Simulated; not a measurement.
How well does each level of theory give the formation enthalpy of anatase TiO2 (metastable phase)?

Reference value: -3.243 eV/atom (measured, 298 K, not corrected to a static lattice; as tabulated in Friedrich et al. (2018), arXiv:1811.08952).

**Question.** What do LDA, PBE, PBEsol, PBE-D3(BJ), PBE-D4, r²SCAN, HSE06, PBE0 give, and how far is each from the reference?

**Answer.** 
| level (code) | value (eV/atom) | difference (eV/atom) |
|---|---|---|
| LDA | -3.408 | -0.165 |
| PBE | -3.048 | +0.195 |
| PBEsol | -3.134 | +0.109 |
| PBE-D3(BJ) | -3.061 | +0.182 |
| PBE-D4 | -3.162 | +0.081 |
| r²SCAN | -3.332 | -0.089 |
| HSE06 | -3.224 | +0.019 |
| PBE0 | -3.232 | +0.011 |

Once the reference is moved by up to 0.050 eV/atom (a margin picked here for doubts on the reference and the settings, and for temperature and zero-point motion) and values within 0.010 eV/atom count as equal, the nearest can be PBE0 (+0.011 eV/atom), HSE06 (+0.019 eV/atom), PBE-D4 (+0.081 eV/atom) or r²SCAN (-0.089 eV/atom). By the same margin the farthest can be PBE (+0.195 eV/atom) or LDA (-0.165 eV/atom). Within 0.3 eV/atom: LDA, PBE, PBEsol, PBE-D3(BJ), PBE-D4, r²SCAN, HSE06, PBE0.

The measured value isn't corrected to a static lattice, so vibrations enter the comparison.  HSE06, PBE0: exact exchange on metals is sensitive to the k mesh and can open a false gap. Values are at the level's own equilibrium cell; PBE0 at the r²SCAN cell. The program's density-functional and Hartree–Fock values are scalar-relativistic unless marked +SOC, with PAW data made under PBE.

Differences are worked out from the printed values.

The program is a first-principles code.
